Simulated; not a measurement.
In the unnamed program at the HSE06 level (PAW), HgSe in the zinc blende structure (F-43m) relaxes to a = 6.179 Å. Se has 4 nearest neighbours from 2.68 Å (tetrahedral); Hg has 4 nearest neighbours from 2.68 Å (tetrahedral).

Electronic character: no gap, with almost no states at the Fermi level (zero-gap or semimetallic).

The bulk modulus is 50.5 GPa. Bader charges are Se -0.46, Hg +0.46 e.

Measured, for comparison: a (Å) 6.085 [room temperature; 293 K; as given in arXiv:0908.2634] against 6.179; B₀ (GPa) 50.0 [temperature not stated; as given in Cormac Toher, Corey Oses, Jose J. Plata et al., Physical Review Materials (2017), arXiv:1611.05714] against 50.5. The calculation is for a static lattice.

The cell was relaxed with HSE06 under the symmetry of its start. The hybrid run found no gap, on a coarse k-mesh. Scalar-relativistic: spin–orbit coupling is off unless named, which matters more the heavier the elements.

Potentials: the later of the program's two PAW sets.
